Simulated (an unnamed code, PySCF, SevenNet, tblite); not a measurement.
## How well does each level of theory give the lattice parameter a of zinc-blende InAs?

Reference value: 6.047 Å (measured, static lattice: zero-point anharmonic expansion removed; as tabulated in Mejia-Rodriguez and Trickey (2018), arXiv:1807.09216).

```tsv
level (code)	value (Å)
GFN2-xTB (tblite)	6.311
SevenNet-0	6.191
LDA (unnamed code)	6.026
PBE (unnamed code)	___
PBEsol-D3(BJ) (unnamed code)	6.025
r²SCAN+SOC (unnamed code)	6.108
Hartree–Fock (unnamed code)	___
MP2 (PySCF)	6.154 ± 0.02
CCSD (PySCF)	___
```

What belongs in the gaps?


- PBE (unnamed code), value (Å): 6.186
- Hartree–Fock (unnamed code), value (Å): 6.175
- CCSD (PySCF), value (Å): 6.171 ± 0.02

Errors against the reference: GFN2-xTB +4.37 %, SevenNet-0 +2.38 %, LDA -0.35 %, PBE +2.30 %, PBEsol-D3(BJ) -0.36 %, r²SCAN+SOC +1.01 %, Hartree–Fock +2.12 %, MP2 +1.77 %, CCSD +2.05 %.

Once the reference is moved by up to 0.10 % (a margin picked here for doubts on the reference and the settings) and values within 0.10 % count as equal, the nearest can be LDA (-0.35 %) or PBEsol-D3(BJ) (-0.36 %). Among them GFN2-xTB (+4.37 %) misses by most. Within 0.5 %: LDA, PBEsol-D3(BJ).

A ± on a computed value is a rough bar: the spread of its extrapolation, a floor set from checks against published values, or a statistical error. The bars of MP2 and CCSD leave out pseudopotential, frozen-core and density-fitting errors, so their misses here aren't purely those of the methods. GFN2-xTB: the method was fitted mainly to molecules. GFN2-xTB: the run uses a supercell at the zone centre in place of a k mesh. Cutoffs and k meshes differ between the levels. The unnamed code's density-functional and Hartree–Fock values are scalar-relativistic unless marked +SOC, with PAW data made under PBE.

Machine-learned potentials (SevenNet-0) are trained on DFT data: a solid inside that data is no test of them.

Differences are worked out from the printed values.
